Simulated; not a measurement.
**PtS$_{2}$, first-principles data**

PtS2:
```yaml
crystal:
  lattice:
    - [3.56220, 0.00000, 0.00000]
    - [-1.78110, 3.08496, 0.00000]
    - [0.00000, 0.00000, 4.52753]
  atoms:
    - { symbol: Pt, position: [0.00000, 0.00000, 0.00000] }
    - { symbol: S, position: [0.33333, 0.66667, 0.26221] }
    - { symbol: S, position: [0.66667, 0.33333, 0.73779] }
```

Space group P-3m1 (No. 164), CdI2 type; conventional cell a = b = 3.562 Å, c = 4.528 Å, α = β = 90.00°, γ = 120.00°.

Method: plane-wave PAW LDA. Geometry: relaxed at this level of theory. Other levels are named where they apply.

**Cell and energy**

```yaml
volume_per_atom: 16.58 Å³
density: 8.65 g/cm³
Formation energy from the elements (no fitted shifts): -0.48 eV/atom
```

**Electronic structure**

```yaml
electronic_character: no gap, with almost no states at the Fermi level (zero-gap or semimetallic)
Density of states at the Fermi level: 0.03 states/eV per atom (mean over ±0.08 eV)
```

**Mechanics**

```yaml
Elastic constants (relaxed ions, GPa): C11 = 252, C12 = 75.0, C13 = 37.1, C14 = -29.9, C33 = 53.2, C44 = 56.9
mechanical_stability: stable (all eigenvalues of C positive)
hill_bulk_and_shear_moduli: 73.2 and 56.8 GPa
Young's modulus: 135 GPa
Poisson's ratio: 0.19
debye_temperature_from_the_elastic_constants: 330 K
```

**Phonons**

```yaml
highest_zone_centre_frequency: 337 cm⁻¹
zone_centre_stability: no imaginary mode at Γ
dynamical_stability_on_the_path: stable (no imaginary branch)
zero_point_energy: 47.3 meV/atom
Vibrational entropy at 300 K: 24.7 J/(K·mol of atoms)
```

Measured values beside these (the calculation is for a static lattice, so differences also hold thermal and zero-point effects unless the basis says static lattice):

| quantity | measured | LDA | basis and source |
|---|---|---|---|
| gap (eV) | 0.70 | 0.00 (no spin–orbit coupling) | bulk, cited; temperature not stated; as given in Two-dimensional noble-metal chalcogenides and phosphochalcogenides, Angew. Chem. Int. Ed. (2020), anie201914886, PMC7463173 |
| a (Å) | 3.542 | 3.562 | temperature not stated; as given in Torbjörn Björkman, The Journal of Chemical Physics (2014), arXiv:1406.2436 |
| c (Å) | 5.036 | 4.528 | temperature not stated; as given in Torbjörn Björkman, The Journal of Chemical Physics (2014), arXiv:1406.2436 |
| ΔH_f (eV/atom) | -0.38 | -0.48 | room temperature; 298 K; as given in Yubo Zhang, Daniil A. Kitchaev, Julia Yang et al., npj Computational Materials (2018), doi:10.1038/s41524-018-0065-z |

The LDA relaxation kept the symmetry of its start. The run is not spin-polarised. A crystal of weakly bound layers computed without a dispersion correction: the cell and the soft elastic constants depend strongly on that. As this level gives no gap, shear constants depend on the k-mesh and smearing (Fermi–Dirac, 0.1 eV here). As this level gives no gap, phonon frequencies hold no LO–TO term and depend on the k-mesh and smearing (Fermi–Dirac, 0.1 eV here). The references are the lowest solids computed at this level, not always the standard phases. Scalar-relativistic: spin–orbit coupling is off unless named, which matters more the heavier the elements.

Potentials: the later of the program's two PAW sets.
